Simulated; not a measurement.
RuO2 (rutile, P4_2/mnm), r²SCAN in a plane-wave PAW code, all energies at zero smearing, with the estimated change up to a 700 eV cutoff added, with one set of potentials and settings (totals compare only within such a set). Cell of 6 atoms (2 Ru, 4 O): -14052.467 eV.

```tsv
element	reference phase	E (eV/atom)
Ru	P6_3/mmc, 2 atoms in the cell	-5890.7039
O	C2/m, 4 atoms in the cell, spin-polarised	-566.0281
```

Formation energy per atom, worked out: (-14052.467 − 2×(-5890.7039) − 4×(-566.0281))/6 = -1.158 eV/atom (-112 kJ per mol of atoms), at 0 K, without zero-point energy or fitted corrections.

Measured, for comparison: ΔH_f (eV/atom) -1.05 [room temperature; 298 K; as given in arXiv:1811.08952] against -1.16. The calculation is for a static lattice.

The r²SCAN relaxation kept the symmetry of its start; of distortions, only those at the zone centre were tested. No spin polarisation was allowed. The references are the lowest solids computed at this level, not always the standard phases (solids in place of the gases).

Potentials: the later of the program's two PAW sets.
